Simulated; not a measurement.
# BSiH₃ (triplet): PBE, r2SCAN, PBE0, B3LYP, wB97M-V, B2PLYP over vertical spin and charge gaps, cc-pVTZ

Aim: run BSiH₃ (triplet) with these functionals over vertical spin and charge gaps, and hold them against the top wave-function level at the same points.

Method: cc-pVTZ, all electrons in the functionals, frozen cores in the correlation of double hybrids and RPA; program: unnamed code, Gaussian basis.

The runs, in order: PBE, r2SCAN, PBE0, B3LYP, wB97M-V, B2PLYP, at charge 0, triplet; charge 0, singlet; charge 0, quintet; charge 1, doublet; charge 1, quartet.

8 further runs of the same task are left out: 2 for a known fault of the program, 6 set aside as unsound or not needed.

### 1 What is computed

The geometry is a PBE0/def2-TZVP stationary point (not a proven minimum).

5 atoms, charge 0, spin multiplicity 3.

Atoms are counted from 1 here; the program's logs count them from 0.

Bond lengths: Si1–B2 1.879 Å, Si1–H3 1.491 Å, Si1–H4 1.482 Å, B2–H5 1.185 Å. Angles: B2–Si1–H3 128.9°, B2–Si1–H4 121.6°, H3–Si1–H4 109.4°, Si1–B2–H5 143.8°.

No dispersion term is added; wB97M-V holds VV10 nonlocal correlation. B3LYP takes the VWN-RPA correlation.

The geometry shown and the zero of energy belong to the point charge 0, triplet. The yardstick, UCCSDT(Q), and other wave-function levels (R restricted, U unrestricted, valence and pair active spaces) come from earlier runs.

### 2 PBE, charge 0, triplet

Input file in.yaml:

```yaml
crystal:
  periodic: [false, false, false]
  atoms:
    - {symbol: Si, position_ang: [0.000000, 0.028764, 0.511008]}
    - {symbol: B, position_ang: [0.000000, -0.129527, -1.361590]}
    - {symbol: H, position_ang: [0.000000, 1.263163, 1.346633]}
    - {symbol: H, position_ang: [0.000000, -1.163262, 1.392206]}
    - {symbol: H, position_ang: [0.000000, 0.487893, -2.373513]}
basis:
  gaussian: {orbitals: cc-pVTZ}
magnetization: {spin_polarized: true, initial_magnetization: 2}
hamiltonian: {xc: {name: PBE}}
output: {orbitals: {seedname: orbitals}}
```

Started as:

```
dft run in.yaml --threads 2 --pin off --events-out ev --progress --plain --max-ram 16896MiB --backend cuda --devices 0, --max-vram 18GiB
```

What it wrote, cut to the lines that bear on the results:

```text
Functional definition: PBE
  name "PBE"
  cite "Perdew, Burke & Ernzerhof, Phys. Rev. Lett. 77, 3865 (1996) doi:10.1103/PhysRevLett.77.3865"
  parent pbe
[...]
667 factors; their error is unknown
[...]
mean field -8593.90084920 eV, -315.8200310530 hartree, gradient 4.3e-5 eV, S^2 2.005455; 0 other end points of the search recorded, 0 dependent functions left out
reference -8593.90088598 eV, -315.8200324044 hartree; 12, 10 occupied and 94, 96 virtual orbitals, 667 factors
Total energy: -8593.90088598 eV, -315.8200324044 hartree
```

Run time: 1.5 s. Hardware: 1 × H100 (card shared with other runs) with 2 threads of AMD EPYC 7R13, shared host; peak host memory 0.75 GiB.

From the report: ⟨S²⟩ of the determinant 2.005 (pure triplet: 2.00).

### 3 PBE, charge 0, singlet

in.yaml, as its differences from that of step 2:

```diff
@@ -10,3 +10,3 @@
   gaussian: {orbitals: cc-pVTZ}
-magnetization: {spin_polarized: true, initial_magnetization: 2}
+magnetization: {spin_polarized: true, initial_magnetization: 0}
 hamiltonian: {xc: {name: PBE}}
```

Started as:

```
dft run in.yaml --threads 1 --pin off --events-out ev --progress --plain --max-ram 2816MiB --backend cpu
```

What it wrote, cut to the lines that bear on the results:

```text
Functional definition: PBE
  name "PBE"
  cite "Perdew, Burke & Ernzerhof, Phys. Rev. Lett. 77, 3865 (1996) doi:10.1103/PhysRevLett.77.3865"
  parent pbe
[...]
667 factors; their error is unknown
[...]
mean field -8594.00310817 eV, -315.8237890007 hartree, gradient 2.1e-5 eV, S^2 0.494763; 11 other end points of the search recorded, 0 dependent functions left out
reference -8594.00314339 eV, -315.8237902951 hartree; 11, 11 occupied and 95, 95 virtual orbitals, 667 factors
Total energy: -8594.00314339 eV, -315.8237902951 hartree
```

It took 7.5 s on 1 thread of AMD EPYC 7R13, shared host.

From the report: ⟨S²⟩ of the determinant 0.495 (pure singlet: 0.00).

From charge 0, triplet: -0.102 eV.

### 4 PBE, charge 0, quintet

in.yaml, as its differences from that of step 3:

```diff
@@ -10,3 +10,3 @@
   gaussian: {orbitals: cc-pVTZ}
-magnetization: {spin_polarized: true, initial_magnetization: 0}
+magnetization: {spin_polarized: true, initial_magnetization: 4}
 hamiltonian: {xc: {name: PBE}}
```

Started as:

```
dft run in.yaml --threads 2 --pin off --events-out ev --progress --plain --max-ram 16896MiB --backend cuda --devices 0, --max-vram 18GiB
```

What it wrote, cut to the lines that bear on the results:

```text
Functional definition: PBE
  name "PBE"
  cite "Perdew, Burke & Ernzerhof, Phys. Rev. Lett. 77, 3865 (1996) doi:10.1103/PhysRevLett.77.3865"
  parent pbe
[...]
667 factors; their error is unknown
[...]
mean field -8588.40177585 eV, -315.6179438348 hartree, gradient 2.7e-5 eV, S^2 6.005625; 7 other end points of the search recorded, 0 dependent functions left out
reference -8588.40181504 eV, -315.6179452747 hartree; 13, 9 occupied and 93, 97 virtual orbitals, 667 factors
Total energy: -8588.40181504 eV, -315.6179452747 hartree
```

Run time: 7.5 s. Hardware: 1 × H100 (card shared with other runs) with 2 threads of AMD EPYC 7R13, shared host; peak host memory 0.75 GiB.

From the report: ⟨S²⟩ of the determinant 6.006 (pure quintet: 6.00).

From charge 0, triplet: +5.499 eV.

### 5 PBE, charge 1, doublet

in.yaml, as its differences from that of step 4:

```diff
@@ -10,3 +10,4 @@
   gaussian: {orbitals: cc-pVTZ}
-magnetization: {spin_polarized: true, initial_magnetization: 4}
+total_charge: 1
+magnetization: {spin_polarized: true, initial_magnetization: 1}
 hamiltonian: {xc: {name: PBE}}
```

The command is unchanged.

What it wrote, cut to the lines that bear on the results:

```text
Functional definition: PBE
  name "PBE"
  cite "Perdew, Burke & Ernzerhof, Phys. Rev. Lett. 77, 3865 (1996) doi:10.1103/PhysRevLett.77.3865"
  parent pbe
[...]
667 factors; their error is unknown
[...]
mean field -8585.93105511 eV, -315.5271465223 hartree, gradient 3.7e-5 eV, S^2 0.754600; 4 other end points of the search recorded, 0 dependent functions left out
reference -8585.93109390 eV, -315.5271479477 hartree; 11, 10 occupied and 95, 96 virtual orbitals, 667 factors
Total energy: -8585.93109390 eV, -315.5271479477 hartree
```

It took 4.7 s on 1 × H100 (card shared with other runs) with 2 threads of AMD EPYC 7R13, shared host; peak host memory 0.75 GiB.

From the report: ⟨S²⟩ of the determinant 0.755 (pure doublet: 0.75).

From charge 0, triplet: +7.970 eV.

### 6 PBE, charge 1, quartet

in.yaml, as its differences from that of step 5:

```diff
@@ -11,3 +11,3 @@
 total_charge: 1
-magnetization: {spin_polarized: true, initial_magnetization: 1}
+magnetization: {spin_polarized: true, initial_magnetization: 3}
 hamiltonian: {xc: {name: PBE}}
```

Same command.

What it wrote, cut to the lines that bear on the results:

```text
Functional definition: PBE
  name "PBE"
  cite "Perdew, Burke & Ernzerhof, Phys. Rev. Lett. 77, 3865 (1996) doi:10.1103/PhysRevLett.77.3865"
  parent pbe
[...]
667 factors; their error is unknown
[...]
mean field -8582.38686153 eV, -315.3968998106 hartree, gradient 1.3e-5 eV, S^2 3.753096; 3 other end points of the search recorded, 0 dependent functions left out
reference -8582.38690109 eV, -315.3969012644 hartree; 12, 9 occupied and 94, 97 virtual orbitals, 667 factors
Total energy: -8582.38690109 eV, -315.3969012644 hartree
```

Run time: 4.9 s. Hardware: 1 × H100 (card shared with other runs) with 2 threads of AMD EPYC 7R13, shared host; peak host memory 0.75 GiB.

From the report: ⟨S²⟩ of the determinant 3.753 (pure quartet: 3.75).

From charge 0, triplet: +11.514 eV.

### 7 r2SCAN, charge 0, triplet

in.yaml, as its differences from that of step 6:

```diff
@@ -10,5 +10,3 @@
   gaussian: {orbitals: cc-pVTZ}
-total_charge: 1
-magnetization: {spin_polarized: true, initial_magnetization: 3}
-hamiltonian: {xc: {name: PBE}}
-output: {orbitals: {seedname: orbitals}}
+magnetization: {spin_polarized: true, initial_magnetization: 2}
+hamiltonian: {xc: {name: r2SCAN}}
```

Launched as before.

What it wrote, cut to the lines that bear on the results:

```text
Functional definition: r2SCAN
  name "r2SCAN"
  cite "Furness, Kaplan, Ning, Perdew & Sun, J. Phys. Chem. Lett. 11, 8208 (2020) doi:10.1021/acs.jpclett.0c02405"
  cite "Furness, Kaplan, Ning, Perdew & Sun, J. Phys. Chem. Lett. 11, 9248 (2020) doi:10.1021/acs.jpclett.0c03077"
  parent r2scan
[...]
667 factors; their error is unknown
[...]
mean field -8598.17354572 eV, -315.9770497540 hartree, gradient 6.0e-5 eV, S^2 2.010602; 0 other end points of the search recorded, 0 dependent functions left out
reference -8598.17355885 eV, -315.9770502364 hartree; 12, 10 occupied and 94, 96 virtual orbitals, 667 factors
Total energy: -8598.17355885 eV, -315.9770502364 hartree
```

Wall time 2 s (1 × H100 (card shared with other runs) with 2 threads of AMD EPYC 7R13, shared host); peak host memory 0.77 GiB.

From the report: ⟨S²⟩ of the determinant 2.011 (pure triplet: 2.00).

### 8 r2SCAN, charge 0, singlet

in.yaml, as its differences from that of step 7:

```diff
@@ -10,3 +10,3 @@
   gaussian: {orbitals: cc-pVTZ}
-magnetization: {spin_polarized: true, initial_magnetization: 2}
+magnetization: {spin_polarized: true, initial_magnetization: 0}
 hamiltonian: {xc: {name: r2SCAN}}
```

Started as:

```
dft run in.yaml --threads 1 --pin off --events-out ev --progress --plain --max-ram 2816MiB --backend cpu
```

What it wrote, cut to the lines that bear on the results:

```text
Functional definition: r2SCAN
  name "r2SCAN"
  cite "Furness, Kaplan, Ning, Perdew & Sun, J. Phys. Chem. Lett. 11, 8208 (2020) doi:10.1021/acs.jpclett.0c02405"
  cite "Furness, Kaplan, Ning, Perdew & Sun, J. Phys. Chem. Lett. 11, 9248 (2020) doi:10.1021/acs.jpclett.0c03077"
  parent r2scan
[...]
667 factors; their error is unknown
[...]
mean field -8598.17923864 eV, -315.9772589650 hartree, gradient 2.2e-6 eV, S^2 0.639814; 11 other end points of the search recorded, 0 dependent functions left out
reference -8598.17925119 eV, -315.9772594261 hartree; 11, 11 occupied and 95, 95 virtual orbitals, 667 factors
Total energy: -8598.17925119 eV, -315.9772594261 hartree
```

Wall time 25 s (1 thread of AMD EPYC 7R13, shared host).

From the report: ⟨S²⟩ of the determinant 0.640 (pure singlet: 0.00). The determinant is far from a pure spin state, so its energy mixes those of several spin states (harmless only where they are near-degenerate, as at dissociation).

From charge 0, triplet: -0.006 eV.

### 9 r2SCAN, charge 0, quintet

in.yaml, as its differences from that of step 8:

```diff
@@ -10,3 +10,3 @@
   gaussian: {orbitals: cc-pVTZ}
-magnetization: {spin_polarized: true, initial_magnetization: 0}
+magnetization: {spin_polarized: true, initial_magnetization: 4}
 hamiltonian: {xc: {name: r2SCAN}}
```

Started as:

```
dft run in.yaml --threads 2 --pin off --events-out ev --progress --plain --max-ram 16896MiB --backend cuda --devices 0, --max-vram 18GiB
```

What it wrote, cut to the lines that bear on the results:

```text
Functional definition: r2SCAN
  name "r2SCAN"
  cite "Furness, Kaplan, Ning, Perdew & Sun, J. Phys. Chem. Lett. 11, 8208 (2020) doi:10.1021/acs.jpclett.0c02405"
  cite "Furness, Kaplan, Ning, Perdew & Sun, J. Phys. Chem. Lett. 11, 9248 (2020) doi:10.1021/acs.jpclett.0c03077"
  parent r2scan
[...]
667 factors; their error is unknown
[...]
mean field -8592.69212758 eV, -315.7756113526 hartree, gradient 7.2e-5 eV, S^2 6.011738; 3 other end points of the search recorded, 0 dependent functions left out
reference -8592.69214112 eV, -315.7756118504 hartree; 13, 9 occupied and 93, 97 virtual orbitals, 667 factors
Total energy: -8592.69214112 eV, -315.7756118504 hartree
```

It took 6 s on 1 × H100 (card shared with other runs) with 2 threads of AMD EPYC 7R13, shared host; peak host memory 0.77 GiB.

From the report: ⟨S²⟩ of the determinant 6.012 (pure quintet: 6.00).

From charge 0, triplet: +5.481 eV.

### 10 r2SCAN, charge 1, doublet

in.yaml, as its differences from that of step 9:

```diff
@@ -10,3 +10,4 @@
   gaussian: {orbitals: cc-pVTZ}
-magnetization: {spin_polarized: true, initial_magnetization: 4}
+total_charge: 1
+magnetization: {spin_polarized: true, initial_magnetization: 1}
 hamiltonian: {xc: {name: r2SCAN}}
```

The command is unchanged.

What it wrote, cut to the lines that bear on the results:

```text
Functional definition: r2SCAN
  name "r2SCAN"
  cite "Furness, Kaplan, Ning, Perdew & Sun, J. Phys. Chem. Lett. 11, 8208 (2020) doi:10.1021/acs.jpclett.0c02405"
  cite "Furness, Kaplan, Ning, Perdew & Sun, J. Phys. Chem. Lett. 11, 9248 (2020) doi:10.1021/acs.jpclett.0c03077"
  parent r2scan
[...]
667 factors; their error is unknown
[...]
mean field -8590.09743408 eV, -315.6802581252 hartree, gradient 3.8e-5 eV, S^2 0.758748; 4 other end points of the search recorded, 0 dependent functions left out
reference -8590.09744752 eV, -315.6802586191 hartree; 11, 10 occupied and 95, 96 virtual orbitals, 667 factors
Total energy: -8590.09744752 eV, -315.6802586191 hartree
```

Run time: 6 s. Hardware: 1 × H100 (card shared with other runs) with 2 threads of AMD EPYC 7R13, shared host; peak host memory 0.77 GiB.

From the report: ⟨S²⟩ of the determinant 0.759 (pure doublet: 0.75).

From charge 0, triplet: +8.076 eV.

### 11 r2SCAN, charge 1, quartet

in.yaml, as its differences from that of step 10:

```diff
@@ -11,3 +11,3 @@
 total_charge: 1
-magnetization: {spin_polarized: true, initial_magnetization: 1}
+magnetization: {spin_polarized: true, initial_magnetization: 3}
 hamiltonian: {xc: {name: r2SCAN}}
```

Same command.

What it wrote, cut to the lines that bear on the results:

```text
Functional definition: r2SCAN
  name "r2SCAN"
  cite "Furness, Kaplan, Ning, Perdew & Sun, J. Phys. Chem. Lett. 11, 8208 (2020) doi:10.1021/acs.jpclett.0c02405"
  cite "Furness, Kaplan, Ning, Perdew & Sun, J. Phys. Chem. Lett. 11, 9248 (2020) doi:10.1021/acs.jpclett.0c03077"
  parent r2scan
[...]
667 factors; their error is unknown
[...]
mean field -8586.58310420 eV, -315.5511088844 hartree, gradient 1.1e-5 eV, S^2 3.756852; 3 other end points of the search recorded, 0 dependent functions left out
reference -8586.58311804 eV, -315.5511093930 hartree; 12, 9 occupied and 94, 97 virtual orbitals, 667 factors
Total energy: -8586.58311804 eV, -315.5511093930 hartree
```

Wall time 3.1 s (1 × H100 (card shared with other runs) with 2 threads of AMD EPYC 7R13, shared host); peak host memory 0.77 GiB.

From the report: ⟨S²⟩ of the determinant 3.757 (pure quartet: 3.75).

From charge 0, triplet: +11.590 eV.

### 12 PBE0, charge 0, triplet

in.yaml, as its differences from that of step 11:

```diff
@@ -10,4 +10,4 @@
   gaussian: {orbitals: cc-pVTZ}
-total_charge: 1
-magnetization: {spin_polarized: true, initial_magnetization: 3}
-hamiltonian: {xc: {name: r2SCAN}}
+magnetization: {spin_polarized: true, initial_magnetization: 2}
+hamiltonian: {xc: {name: PBE0}}
+output: {orbitals: {seedname: orbitals}}
```

Same command.

What it wrote, cut to the lines that bear on the results:

```text
Functional definition: PBE0
  name "PBE0"
  cite "Adamo & Barone, J. Chem. Phys. 110, 6158 (1999) doi:10.1063/1.478522"
  cite "Perdew, Burke & Ernzerhof, Phys. Rev. Lett. 77, 3865 (1996) doi:10.1103/PhysRevLett.77.3865"
  parent pbe
[...]
676 factors; their error is unknown
[...]
mean field -8594.93510675 eV, -315.8580393168 hartree, gradient 3.4e-5 eV, S^2 2.006554; 0 other end points of the search recorded, 0 dependent functions left out
reference -8594.93513460 eV, -315.8580403403 hartree; 12, 10 occupied and 94, 96 virtual orbitals, 676 factors
Total energy: -8594.93513460 eV, -315.8580403403 hartree
```

Wall time 2 s (1 × H100 (card shared with other runs) with 2 threads of AMD EPYC 7R13, shared host); peak host memory 0.77 GiB.

From the report: ⟨S²⟩ of the determinant 2.007 (pure triplet: 2.00).

### 13 PBE0, charge 0, singlet

in.yaml, as its differences from that of step 12:

```diff
@@ -10,3 +10,3 @@
   gaussian: {orbitals: cc-pVTZ}
-magnetization: {spin_polarized: true, initial_magnetization: 2}
+magnetization: {spin_polarized: true, initial_magnetization: 0}
 hamiltonian: {xc: {name: PBE0}}
```

Started as:

```
dft run in.yaml --threads 1 --pin off --events-out ev --progress --plain --max-ram 2816MiB --backend cpu
```

What it wrote, cut to the lines that bear on the results:

```text
Functional definition: PBE0
  name "PBE0"
  cite "Adamo & Barone, J. Chem. Phys. 110, 6158 (1999) doi:10.1063/1.478522"
  cite "Perdew, Burke & Ernzerhof, Phys. Rev. Lett. 77, 3865 (1996) doi:10.1103/PhysRevLett.77.3865"
  parent pbe
[...]
676 factors; their error is unknown
[...]
mean field -8594.92584525 eV, -315.8576989630 hartree, gradient 7.9e-6 eV, S^2 0.519890; 7 other end points of the search recorded, 0 dependent functions left out
reference -8594.92587192 eV, -315.8576999429 hartree; 11, 11 occupied and 95, 95 virtual orbitals, 676 factors
Total energy: -8594.92587192 eV, -315.8576999429 hartree
```

Run time: 8.5 s. Hardware: 1 thread of AMD EPYC 7R13, shared host.

From the report: ⟨S²⟩ of the determinant 0.520 (pure singlet: 0.00). The determinant is far from a pure spin state, so its energy mixes those of several spin states (harmless only where they are near-degenerate, as at dissociation).

From charge 0, triplet: +0.009 eV.

### 14 PBE0, charge 0, quintet

in.yaml, as its differences from that of step 13:

```diff
@@ -10,3 +10,3 @@
   gaussian: {orbitals: cc-pVTZ}
-magnetization: {spin_polarized: true, initial_magnetization: 0}
+magnetization: {spin_polarized: true, initial_magnetization: 4}
 hamiltonian: {xc: {name: PBE0}}
```

Started as:

```
dft run in.yaml --threads 2 --pin off --events-out ev --progress --plain --max-ram 16896MiB --backend cuda --devices 0, --max-vram 18GiB
```

What it wrote, cut to the lines that bear on the results:

```text
Functional definition: PBE0
  name "PBE0"
  cite "Adamo & Barone, J. Chem. Phys. 110, 6158 (1999) doi:10.1063/1.478522"
  cite "Perdew, Burke & Ernzerhof, Phys. Rev. Lett. 77, 3865 (1996) doi:10.1103/PhysRevLett.77.3865"
  parent pbe
[...]
676 factors; their error is unknown
[...]
mean field -8589.27191778 eV, -315.6499209607 hartree, gradient 5.6e-5 eV, S^2 6.005978; 2 other end points of the search recorded, 0 dependent functions left out
reference -8589.27194705 eV, -315.6499220364 hartree; 13, 9 occupied and 93, 97 virtual orbitals, 676 factors
Total energy: -8589.27194705 eV, -315.6499220364 hartree
```

It took 4.5 s on 1 × H100 (card shared with other runs) with 2 threads of AMD EPYC 7R13, shared host; peak host memory 0.77 GiB.

From the report: ⟨S²⟩ of the determinant 6.006 (pure quintet: 6.00).

From charge 0, triplet: +5.663 eV.

### 15 PBE0, charge 1, doublet

in.yaml, as its differences from that of step 14:

```diff
@@ -10,3 +10,4 @@
   gaussian: {orbitals: cc-pVTZ}
-magnetization: {spin_polarized: true, initial_magnetization: 4}
+total_charge: 1
+magnetization: {spin_polarized: true, initial_magnetization: 1}
 hamiltonian: {xc: {name: PBE0}}
```

Same command.

What it wrote, cut to the lines that bear on the results:

```text
Functional definition: PBE0
  name "PBE0"
  cite "Adamo & Barone, J. Chem. Phys. 110, 6158 (1999) doi:10.1063/1.478522"
  cite "Perdew, Burke & Ernzerhof, Phys. Rev. Lett. 77, 3865 (1996) doi:10.1103/PhysRevLett.77.3865"
  parent pbe
[...]
676 factors; their error is unknown
[...]
mean field -8586.93959153 eV, -315.5642095519 hartree, gradient 1.2e-5 eV, S^2 0.754887; 1 other end points of the search recorded, 0 dependent functions left out
reference -8586.93962059 eV, -315.5642106200 hartree; 11, 10 occupied and 95, 96 virtual orbitals, 676 factors
Total energy: -8586.93962059 eV, -315.5642106200 hartree
```

Run time: 3.8 s. Hardware: 1 × H100 (card shared with other runs) with 2 threads of AMD EPYC 7R13, shared host; peak host memory 0.77 GiB.

From the report: ⟨S²⟩ of the determinant 0.755 (pure doublet: 0.75).

From charge 0, triplet: +7.996 eV.

Orbitals, density, ELF and potential are computed afterwards from the orbital file.

Frontier orbitals at PBE0/cc-pVTZ (alpha spin), with the share of their density that lies nearest to each atom:

```
orbital  energy (eV)                                   lies on
 HOMO-1       -16.28                H4 51 %; Si1 20 %; H3 16 %
   HOMO       -13.46                         B2 52 %; Si1 37 %
   LUMO       -10.07  B2 71 %; Si1 10 %; H3, H5 about 9 % each
```

ELF in a plane through or near 5 of the atoms.

Ten even steps from '0' (0.00) to '9' (1.00):
```
0000000000000000000000000000
0000000000000000000000000000
0000000000000000000000000000
0000000000000000011100000000
0000000000000001689851000000
0000000000001003999997000000
0000015420025425999999300000
0000379973038734999999300000
0000699994239811589998100000
0000899994849637528742000000
0001999999238537514300000000
0000899998225411589720000000
0000489996112368999962000000
0000027741000289999994000000
0000000000000189999983000000
0000000000000058999930000000
0000000000000002554200000000
0000000000000000000000000000
0000000000000000000000000000
0000000000000000000000000000
```
The map spans 9.8 Å across and 7.8 Å up, centred on the molecule. Atoms in the plane (x, y in Å): Si1 (0.6, 0.0), B2 (-1.2, 0.4), H3 (1.3, -1.3), H4 (1.6, 1.1), H5 (-2.3, -0.2).

On the surface of density 0.002 e/bohr³ the electrostatic potential runs from 5.18 to 8.71 V.

The spin density lies nearest to B2 50 %; Si1 36 %.

### 16 PBE0, charge 1, quartet

in.yaml, as its differences from that of step 15:

```diff
@@ -11,3 +11,3 @@
 total_charge: 1
-magnetization: {spin_polarized: true, initial_magnetization: 1}
+magnetization: {spin_polarized: true, initial_magnetization: 3}
 hamiltonian: {xc: {name: PBE0}}
```

The command is unchanged.

What it wrote, cut to the lines that bear on the results:

```text
Functional definition: PBE0
  name "PBE0"
  cite "Adamo & Barone, J. Chem. Phys. 110, 6158 (1999) doi:10.1063/1.478522"
  cite "Perdew, Burke & Ernzerhof, Phys. Rev. Lett. 77, 3865 (1996) doi:10.1103/PhysRevLett.77.3865"
  parent pbe
[...]
676 factors; their error is unknown
[...]
mean field -8583.21742373 eV, -315.4274224083 hartree, gradient 2.8e-5 eV, S^2 3.753831; 2 other end points of the search recorded, 0 dependent functions left out
reference -8583.21745320 eV, -315.4274234912 hartree; 12, 9 occupied and 94, 97 virtual orbitals, 676 factors
Total energy: -8583.21745320 eV, -315.4274234912 hartree
```

Run time: 4.7 s. Hardware: 1 × H100 (card shared with other runs) with 2 threads of AMD EPYC 7R13, shared host; peak host memory 0.77 GiB.

From the report: ⟨S²⟩ of the determinant 3.754 (pure quartet: 3.75).

From charge 0, triplet: +11.718 eV.

(Continued in part 2 of 3.)
